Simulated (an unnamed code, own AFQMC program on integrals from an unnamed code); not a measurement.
**CHSi (quartet): quantum Monte Carlo beside coupled cluster, cc-pVTZ**

Aim: compute CHSi (quartet) with auxiliary-field quantum Monte Carlo on the same integrals as coupled cluster, and set the energies side by side.

Method: cc-pVTZ, frozen cores; program: unnamed code, Gaussian basis, and an in-house AFQMC program on its integrals; all values are calculated.

Plan: PBE (unrestricted); r2SCAN (unrestricted); PBE0 (unrestricted); B3LYP (unrestricted); CCSD(T) on UHF; wB97M-V (unrestricted); B2PLYP (unrestricted); CCSDT(Q) on UHF; CCSD(T) on UHF; CCSD(T) on UHF; Phaseless AFQMC, CISD trial on UHF; Phaseless AFQMC, single-determinant trial on UHF; Free-projection AFQMC, CISD trial on UHF; CCSD(T) on ROHF; CCSDT(Q) on ROHF; Phaseless AFQMC, CISD trial on ROHF; Phaseless AFQMC, single-determinant trial on ROHF; Free-projection AFQMC, CISD trial on ROHF.

## Step 1: What is computed

The geometry is a PBE0/def2-TZVP stationary point (not a proven minimum).

3 atoms, charge 0, spin multiplicity 4.

Atoms are counted from 1 here; the program's logs count them from 0.

Bond lengths: Si1–C2 1.840 Å, Si1–H3 1.533 Å. Angles: C2–Si1–H3 97.9°.

## Step 2: PBE (unrestricted)

Input file in.yaml:

```yaml
crystal:
  periodic: [false, false, false]
  atoms:
    - {symbol: Si, position_ang: [0.000000, -0.083231, 0.527232]}
    - {symbol: C, position_ang: [0.000000, 0.076222, -1.305753]}
    - {symbol: H, position_ang: [0.000000, 1.410897, 0.868536]}
basis:
  gaussian: {orbitals: cc-pVTZ}
magnetization: {spin_polarized: true, initial_magnetization: 3}
hamiltonian: {xc: {name: PBE}}
output: {orbitals: {seedname: orbitals}}
```

Started as:

```bash
$ dft run in.yaml --threads 1 --pin off --events-out ev --progress --plain --max-ram 5632MiB --backend cpu
```

What it wrote:

```text
Functional definition: PBE
  name "PBE"
  cite "Perdew, Burke & Ernzerhof, Phys. Rev. Lett. 77, 3865 (1996) doi:10.1103/PhysRevLett.77.3865"
  parent pbe
  parameter kappa = 0.804
  parameter beta = 0.06672455060314922
  exchange = pbe_x(kappa = kappa, mu = beta*pi^2/3)
  correlation = pbe_c(beta = beta)
499 factors; their error is unknown
mean field evaluation 1: about -8913.9384 eV, gradient 2.7e1 eV
mean field evaluation 2: about -8875.9375 eV, gradient 6.3e1 eV
mean field evaluation 4: about -8918.5043 eV, gradient 7.0e0 eV
mean field evaluation 8: about -8918.9147 eV, gradient 1.7e-1 eV
mean field evaluation 16: about -8918.8899 eV, gradient 2.1e-4 eV
mean field evaluation 32: about -8917.5040 eV, gradient 3.1e-4 eV
mean field -8918.88991369 eV, -327.7631588874 hartree, gradient 2.8e-5 eV, S^2 3.755835; 7 other end points of the search recorded, 0 dependent functions left out
reference -8918.88994313 eV, -327.7631599691 hartree; 12, 9 occupied and 66, 69 virtual orbitals, 499 factors
Total energy: -8918.88994313 eV, -327.7631599691 hartree
```

Run time: 2.6 s. Hardware: 1 thread of AMD EPYC 7R13 (Zen 3), shared host; peak memory 0.73 GiB.

From the report: ⟨S²⟩ of the determinant 3.756 (pure quartet: 3.75).

## Step 3: r2SCAN (unrestricted)

Changes to in.yaml since step 2:

```diff
@@ -9,3 +9,2 @@
 magnetization: {spin_polarized: true, initial_magnetization: 3}
-hamiltonian: {xc: {name: PBE}}
-output: {orbitals: {seedname: orbitals}}
+hamiltonian: {xc: {name: r2SCAN}}
```

Launched as before.

What it wrote:

```text
Functional definition: r2SCAN
  name "r2SCAN"
  cite "Furness, Kaplan, Ning, Perdew & Sun, J. Phys. Chem. Lett. 11, 8208 (2020) doi:10.1021/acs.jpclett.0c02405"
  cite "Furness, Kaplan, Ning, Perdew & Sun, J. Phys. Chem. Lett. 11, 9248 (2020) doi:10.1021/acs.jpclett.0c03077"
  parent r2scan
  parameter k0 = 0.174
  parameter k1 = 0.065
  parameter a1 = 4.9479
  exchange = r2scan_x(k0 = k0, k1 = k1, a1 = a1)
  correlation = r2scan_c
499 factors; their error is unknown
mean field evaluation 1: about -8919.2571 eV, gradient 2.3e1 eV
mean field evaluation 2: about -8895.7628 eV, gradient 5.4e1 eV
mean field evaluation 4: about -8922.9370 eV, gradient 4.3e0 eV
mean field evaluation 8: about -8923.1047 eV, gradient 1.8e-1 eV
mean field evaluation 16: about -8923.0801 eV, gradient 1.2e-3 eV
mean field -8923.08014071 eV, -327.9171468902 hartree, gradient 9.7e-6 eV, S^2 3.764158; 1 other end points of the search recorded, 0 dependent functions left out
reference -8923.08015054 eV, -327.9171472515 hartree; 12, 9 occupied and 66, 69 virtual orbitals, 499 factors
Total energy: -8923.08015054 eV, -327.9171472515 hartree
```

Run time: 2.5 s. Hardware: 1 thread of AMD EPYC 7R13 (Zen 3), shared host; peak memory 0.73 GiB.

From the report: ⟨S²⟩ of the determinant 3.764 (pure quartet: 3.75).

## Step 4: PBE0 (unrestricted)

Changes to in.yaml since step 3:

```diff
@@ -9,2 +9,3 @@
 magnetization: {spin_polarized: true, initial_magnetization: 3}
-hamiltonian: {xc: {name: r2SCAN}}
+hamiltonian: {xc: {name: PBE0}}
+output: {orbitals: {seedname: orbitals}}
```

Same command.

What it wrote:

```text
Functional definition: PBE0
  name "PBE0"
  cite "Adamo & Barone, J. Chem. Phys. 110, 6158 (1999) doi:10.1063/1.478522"
  cite "Perdew, Burke & Ernzerhof, Phys. Rev. Lett. 77, 3865 (1996) doi:10.1103/PhysRevLett.77.3865"
  parent pbe
  parameter a = 0.25
  parameter kappa = 0.804
  parameter beta = 0.06672455060314922
  exchange = (1 - a)*pbe_x(kappa = kappa, mu = beta*pi^2/3) + a*exact_x
  correlation = pbe_c(beta = beta)
517 factors; their error is unknown
mean field evaluation 1: about -8916.9798 eV, gradient 1.9e1 eV
mean field evaluation 2: about -8909.0438 eV, gradient 3.6e1 eV
mean field evaluation 4: about -8919.5845 eV, gradient 1.8e0 eV
mean field evaluation 8: about -8919.6417 eV, gradient 1.2e-1 eV
mean field evaluation 16: about -8919.6747 eV, gradient 1.4e-4 eV
mean field -8919.67466692 eV, -327.7919980366 hartree, gradient 3.9e-5 eV, S^2 3.761072; 1 other end points of the search recorded, 0 dependent functions left out
reference -8919.67468916 eV, -327.7919988539 hartree; 12, 9 occupied and 66, 69 virtual orbitals, 517 factors
Total energy: -8919.67468916 eV, -327.7919988539 hartree
```

Wall time 1.5 s (1 thread of AMD EPYC 7R13 (Zen 3), shared host); peak memory 0.73 GiB.

From the report: ⟨S²⟩ of the determinant 3.761 (pure quartet: 3.75).

## Step 5: B3LYP (unrestricted)

Changes to in.yaml since step 4:

```diff
@@ -9,3 +9,2 @@
 magnetization: {spin_polarized: true, initial_magnetization: 3}
-hamiltonian: {xc: {name: PBE0}}
-output: {orbitals: {seedname: orbitals}}
+hamiltonian: {xc: {name: B3LYP}}
```

Launched as before.

What it wrote (excerpt; [...] marks lines left out):

```text
Functional definition: B3LYP
  name "B3LYP"
  cite "Stephens, Devlin, Chabalowski & Frisch, J. Phys. Chem. 98, 11623 (1994) doi:10.1021/j100096a001"
  cite "Becke, Phys. Rev. A 38, 3098 (1988) doi:10.1103/PhysRevA.38.3098"
  cite "Lee, Yang & Parr, Phys. Rev. B 37, 785 (1988) doi:10.1103/PhysRevB.37.785"
  cite "Vosko, Wilk & Nusair, Can. J. Phys. 58, 1200 (1980) doi:10.1139/p80-159"
[...]
508 factors; their error is unknown
[...]
mean field -8924.96728553 eV, -327.9864981829 hartree, gradient 3.4e-5 eV, S^2 3.759307; 1 other end points of the search recorded, 0 dependent functions left out
reference -8924.96747371 eV, -327.9865050988 hartree; 12, 9 occupied and 66, 69 virtual orbitals, 508 factors
Total energy: -8924.96747371 eV, -327.9865050988 hartree
```

Wall time 1.1 s (1 thread of AMD EPYC 7R13 (Zen 3), shared host); peak memory 0.73 GiB.

From the report: ⟨S²⟩ of the determinant 3.759 (pure quartet: 3.75).

## Step 6: CCSD(T) on UHF

Changes to in.yaml since step 5:

```diff
@@ -9,2 +9,2 @@
 magnetization: {spin_polarized: true, initial_magnetization: 3}
-hamiltonian: {xc: {name: B3LYP}}
+correlation: {method: ccsd_t, electrons: outside_noble_gas, hamiltonian_folder: ham}
```

Started as:

```bash
$ dft run in.yaml --threads 1 --pin off --events-out ev --progress --plain --max-ram 16896MiB --backend cuda --devices 0, --max-vram 18GiB
```

What it wrote (excerpt; [...] marks lines left out):

```text
Functional definition: HF
  name "HF"
  cite "Fock, Z. Phys. 61, 126 (1930) doi:10.1007/BF01340294"
  parent pbe
[...]
463 factors; integrals over basis functions are off by at most 1.2e-3 eV
[...]
mean field -8903.93348825 eV, -327.2135203904 hartree, gradient 2.9e-6 eV, S^2 3.980051; 10 other end points of the search recorded, 0 dependent functions left out
determinant -8903.93348825 eV, -327.2135203904 hartree, with singles and doubles -8909.67308323 eV, -327.4244466152 hartree
determinant -8902.50311853 eV, -327.1609552725 hartree, with singles and doubles -8908.14443343 eV, -327.3682697714 hartree
determinant -8902.00059868 eV, -327.1424880086 hartree, with singles and doubles -8907.70225198 eV, -327.3520199029 hartree
determinant -8901.58541819 eV, -327.1272304073 hartree, with singles and doubles -8907.90443887 eV, -327.3594501339 hartree
determinant -8901.08890760 eV, -327.1089839797 hartree, with singles and doubles -8907.45614191 eV, -327.3429755245 hartree
determinant -8903.89243832 eV, -327.2120118330 hartree, with singles and doubles -8909.72579996 eV, -327.4263839194 hartree
6 core orbitals not correlated: weight in the atoms' cores, before any rotation towards them, 1.000 or more for the frozen orbitals, at most 0.000 for the correlated occupied ones
reference -8903.93348825 eV, -327.2135203904 hartree; 6, 3 occupied and 66, 69 virtual orbitals, 463 factors
second order -4.50183572 eV of doubles, -0.00000000 eV of singles
cycle   1  -5.65735068 eV  change   -4.4e-1 eV  update   2.7e-2
[...]
cycle  14  -5.71903044 eV  change    3.2e-6 eV  update   9.7e-6
perturbative correction -0.27200160 eV, -0.0099958743 hartree
Total energy: -8909.92452029 eV, -327.4336867568 hartree
```

Run time: 10 s. Hardware: 1 × NVIDIA H100 80GB HBM3 with 1 thread of AMD EPYC 7R13 (Zen 3), shared host; peak host memory 0.84 GiB.

From the report: ⟨S²⟩ of the determinant 3.980 (pure quartet: 3.75); correlation -5.9910 eV; T1 0.093; largest double amplitude 0.09.

This run also writes the integrals to the folder ham.

## Step 7: wB97M-V (unrestricted)

Changes to in.yaml since step 6:

```diff
@@ -9,2 +9,3 @@
 magnetization: {spin_polarized: true, initial_magnetization: 3}
-correlation: {method: ccsd_t, electrons: outside_noble_gas, hamiltonian_folder: ham}
+hamiltonian: {xc: {name: wB97M-V}}
+output: {orbitals: {seedname: orbitals}}
```

Started as:

```bash
$ dft run in.yaml --threads 1 --pin off --events-out ev --progress --plain --max-ram 5632MiB --backend cpu
```

What it wrote (excerpt; [...] marks lines left out):

```text
Functional definition: wB97M-V
  name "wB97M-V"
  cite "Mardirossian & Head-Gordon, J. Chem. Phys. 144, 214110 (2016) doi:10.1063/1.4952647"
  cite "Becke, J. Chem. Phys. 107, 8554 (1997) doi:10.1063/1.475007"
  cite "Vydrov & Van Voorhis, J. Chem. Phys. 133, 244103 (2010) doi:10.1063/1.3521275"
  # Of w^i u^j: cxij and so on, Table III.
[...]
  gx(w, u) = 1 - cx + cx01*u + cx10*w
  gss(w, u) = css00 + css04*u^4 + css10*w + css20*w^2 + css43*w^4*u^3
  gos(w, u) = cos00 + cos10*w + (cos20 + cos21*u)*w^2 + (cos60 + cos61*u)*w^6
[...]
      + integral(e_c_pw_mod_opposite_spin*gos(b97_w_opposite, b97_u_opposite)) + vv10(b, c)
508 factors; their error is unknown
112 factors; integrals over basis functions are off by at most 2.2e-5 eV
[...]
mean field -8923.37884485 eV, -327.9281240649 hartree, gradient 4.6e-5 eV, S^2 3.757641; 1 other end points of the search recorded, 0 dependent functions left out
reference -8923.37887683 eV, -327.9281252402 hartree; 12, 9 occupied and 66, 69 virtual orbitals, 508 factors
Total energy: -8923.37887683 eV, -327.9281252402 hartree
```

Run time: 4.8 s. Hardware: 1 thread of AMD EPYC 7R13 (Zen 3), shared host; peak memory 0.73 GiB.

From the report: ⟨S²⟩ of the determinant 3.758 (pure quartet: 3.75).

## Step 8: B2PLYP (unrestricted)

Changes to in.yaml since step 7:

```diff
@@ -9,3 +9,3 @@
 magnetization: {spin_polarized: true, initial_magnetization: 3}
-hamiltonian: {xc: {name: wB97M-V}}
-output: {orbitals: {seedname: orbitals}}
+hamiltonian: {xc: {name: B2PLYP}}
+correlation: {electrons: outside_noble_gas}
```

Same command.

What it wrote (excerpt; [...] marks lines left out):

```text
Functional definition: B2PLYP
  name "B2PLYP"
  cite "Grimme, J. Chem. Phys. 124, 034108 (2006) doi:10.1063/1.2148954"
  cite "Becke, Phys. Rev. A 38, 3098 (1988) doi:10.1103/PhysRevA.38.3098"
  cite "Lee, Yang & Parr, Phys. Rev. B 37, 785 (1988) doi:10.1103/PhysRevB.37.785"
[...]
463 factors; integrals over basis functions are off by at most 1.2e-3 eV
[...]
mean field -8918.38562917 eV, -327.7446267731 hartree, gradient 9.2e-6 eV, S^2 3.766847; 2 other end points of the search recorded, 0 dependent functions left out
6 core orbitals not correlated: weight in the atoms' cores, before any rotation towards them, 1.000 or more for the frozen orbitals, at most 0.000 for the correlated occupied ones
reference -8918.38574967 eV, -327.7446312015 hartree; 6, 3 occupied and 66, 69 virtual orbitals, 463 factors
second order -6.33399908 eV of doubles, -0.00000000 eV of singles
Total energy: -8920.09592943 eV, -327.8074791482 hartree
```

Wall time 2.5 s (1 thread of AMD EPYC 7R13 (Zen 3), shared host); peak memory 0.73 GiB.

From the report: ⟨S²⟩ of the determinant 3.767 (pure quartet: 3.75).

## Step 9: CCSDT(Q) on UHF

Changes to in.yaml since step 8:

```diff
@@ -9,3 +9,2 @@
 magnetization: {spin_polarized: true, initial_magnetization: 3}
-hamiltonian: {xc: {name: B2PLYP}}
-correlation: {electrons: outside_noble_gas}
+correlation: {method: ccsdt_q, electrons: outside_noble_gas}
```

Started as:

```bash
$ dft run in.yaml --threads 1 --pin off --events-out ev --progress --plain --max-ram 16896MiB --backend cuda --devices 0, --max-vram 18GiB
```

What it wrote (excerpt; [...] marks lines left out):

```text
Functional definition: HF
  name "HF"
  cite "Fock, Z. Phys. 61, 126 (1930) doi:10.1007/BF01340294"
  parent pbe
[...]
967 factors; integrals over basis functions are off by at most 2.1e-7 eV
[...]
mean field -8903.93350277 eV, -327.2135209239 hartree, gradient 2.5e-6 eV, S^2 3.980053; 11 other end points of the search recorded, 0 dependent functions left out
determinant -8903.93350277 eV, -327.2135209239 hartree, with singles and doubles -8909.67445213 eV, -327.4244969215 hartree
determinant -8902.50313152 eV, -327.1609557502 hartree, with singles and doubles -8908.14520457 eV, -327.3682981103 hartree
determinant -8902.28376640 eV, -327.1528942307 hartree, with singles and doubles -8907.80900020 eV, -327.3559428277 hartree
determinant -8902.00061507 eV, -327.1424886112 hartree, with singles and doubles -8907.70531586 eV, -327.3521324982 hartree
determinant -8901.58542957 eV, -327.1272308252 hartree, with singles and doubles -8907.90540995 eV, -327.3594858204 hartree
determinant -8901.08892146 eV, -327.1089844888 hartree, with singles and doubles -8907.45686698 eV, -327.3430021703 hartree
determinant -8903.89245227 eV, -327.2120123459 hartree, with singles and doubles -8909.72657660 eV, -327.4264124606 hartree
6 core orbitals not correlated: weight in the atoms' cores, before any rotation towards them, 1.000 or more for the frozen orbitals, at most 0.000 for the correlated occupied ones
reference -8903.93350277 eV, -327.2135209239 hartree; 6, 3 occupied and 66, 69 virtual orbitals, 967 factors
second order -4.50184799 eV of doubles, -0.00000000 eV of singles
cycle   1  -5.12128600 eV  change   -6.2e-1 eV  update   9.4e-2
[...]
cycle  33  -6.05777675 eV  change    3.0e-7 eV  update   2.5e-7
perturbative correction -0.02107922 eV, -0.0007746469 hartree
Total energy: -8910.01235874 eV, -327.4369147603 hartree
```

Wall time 19 s (1 × NVIDIA H100 80GB HBM3 with 1 thread of AMD EPYC 7R13 (Zen 3), shared host); peak host memory 0.87 GiB.

From the report: ⟨S²⟩ of the determinant 3.980 (pure quartet: 3.75); correlation -6.0789 eV; T1 0.106; largest double amplitude 0.11.

## Step 10: CCSD(T) on UHF

Changes to in.yaml since step 9:

```diff
@@ -7,4 +7,4 @@
 basis:
-  gaussian: {orbitals: cc-pVTZ}
+  gaussian: {orbitals: def2-TZVPP}
 magnetization: {spin_polarized: true, initial_magnetization: 3}
-correlation: {method: ccsdt_q, electrons: outside_noble_gas}
+correlation: {method: ccsd_t, electrons: outside_noble_gas}
```

Same command.

What it wrote (excerpt; [...] marks lines left out):

```text
Functional definition: HF
  name "HF"
  cite "Fock, Z. Phys. 61, 126 (1930) doi:10.1007/BF01340294"
  parent pbe
[...]
520 factors; integrals over basis functions are off by at most 1.3e-3 eV
[...]
mean field -8903.86715499 eV, -327.2110826878 hartree, gradient 3.9e-6 eV, S^2 3.986183; 11 other end points of the search recorded, 0 dependent functions left out
determinant -8903.86715499 eV, -327.2110826878 hartree, with singles and doubles -8909.59879740 eV, -327.4217166613 hartree
determinant -8902.43746409 eV, -327.1585425166 hartree, with singles and doubles -8908.07940693 eV, -327.3658800914 hartree
determinant -8901.94666112 eV, -327.1405058401 hartree, with singles and doubles -8907.99926580 eV, -327.3629349592 hartree
determinant -8901.93201484 eV, -327.1399675992 hartree, with singles and doubles -8907.62865227 eV, -327.3493151634 hartree
determinant -8901.50755707 eV, -327.1243690637 hartree, with singles and doubles -8907.82545205 eV, -327.3565474217 hartree
determinant -8901.04132601 eV, -327.1072353884 hartree, with singles and doubles -8907.39775698 eV, -327.3408299181 hartree
determinant -8903.82401253 eV, -327.2094972318 hartree, with singles and doubles -8909.65122687 eV, -327.4236434089 hartree
6 core orbitals not correlated: weight in the atoms' cores, before any rotation towards them, 1.000 or more for the frozen orbitals, at most 0.000 for the correlated occupied ones
reference -8903.86715499 eV, -327.2110826878 hartree; 6, 3 occupied and 75, 78 virtual orbitals, 520 factors
second order -4.48624255 eV of doubles, -0.00000000 eV of singles
cycle   1  -5.65101636 eV  change   -4.3e-1 eV  update   2.7e-2
[...]
cycle  14  -5.71290589 eV  change    4.0e-6 eV  update   9.6e-6
perturbative correction -0.27237646 eV, -0.0100096504 hartree
Total energy: -8909.85243734 eV, -327.4310377573 hartree
```

Wall time 11 s (1 × NVIDIA H100 80GB HBM3 with 1 thread of AMD EPYC 7R13 (Zen 3), shared host); peak host memory 0.84 GiB.

From the report: ⟨S²⟩ of the determinant 3.986 (pure quartet: 3.75); correlation -5.9853 eV; T1 0.093; largest double amplitude 0.08.

## Step 11: CCSD(T) on UHF

Changes to in.yaml since step 10:

```diff
@@ -7,3 +7,3 @@
 basis:
-  gaussian: {orbitals: def2-TZVPP}
+  gaussian: {orbitals: "def2-QZVPP.json"}
 magnetization: {spin_polarized: true, initial_magnetization: 3}
```

The command is unchanged.

What it wrote (excerpt; [...] marks lines left out):

```text
Functional definition: HF
  name "HF"
  cite "Fock, Z. Phys. 61, 126 (1930) doi:10.1007/BF01340294"
  parent pbe
[...]
933 factors; integrals over basis functions are off by at most 9.8e-4 eV
[...]
mean field -8904.13706288 eV, -327.2210016201 hartree, gradient 4.6e-6 eV, S^2 3.988973; 11 other end points of the search recorded, 0 dependent functions left out
determinant -8904.13706288 eV, -327.2210016201 hartree, with singles and doubles -8910.21376492 eV, -327.4443163012 hartree
determinant -8902.70780753 eV, -327.1684774545 hartree, with singles and doubles -8908.69198788 eV, -327.3883920263 hartree
determinant -8902.20549566 eV, -327.1500178340 hartree, with singles and doubles -8908.23081013 eV, -327.3714440565 hartree
determinant -8902.08745223 eV, -327.1456798180 hartree, with singles and doubles -8908.78277826 eV, -327.3917285112 hartree
determinant -8901.78213287 eV, -327.1344595385 hartree, with singles and doubles -8908.45479103 eV, -327.3796752027 hartree
determinant -8901.32727720 eV, -327.1177439008 hartree, with singles and doubles -8908.07310794 eV, -327.3656486080 hartree
determinant -8904.09308654 eV, -327.2193855194 hartree, with singles and doubles -8910.26947208 eV, -327.4463635015 hartree
6 core orbitals not correlated: weight in the atoms' cores, before any rotation towards them, 1.000 or more for the frozen orbitals, at most 0.000 for the correlated occupied ones
reference -8904.13706288 eV, -327.2210016201 hartree; 6, 3 occupied and 145, 148 virtual orbitals, 933 factors
second order -4.82977544 eV of doubles, -0.00000000 eV of singles
cycle   1  -5.91117478 eV  change   -5.3e-1 eV  update   3.1e-2
[...]
cycle  15  -5.98431720 eV  change   -1.2e-6 eV  update   7.2e-6
perturbative correction -0.30506513 eV, -0.0112109367 hartree
Total energy: -8910.42644522 eV, -327.4521321577 hartree
```

It took 15 s on 1 × NVIDIA H100 80GB HBM3 with 1 thread of AMD EPYC 7R13 (Zen 3), shared host; peak host memory 0.93 GiB.

From the report: ⟨S²⟩ of the determinant 3.989 (pure quartet: 3.75); correlation -6.2894 eV; T1 0.094; largest double amplitude 0.08.

[end of part 1 of 2]
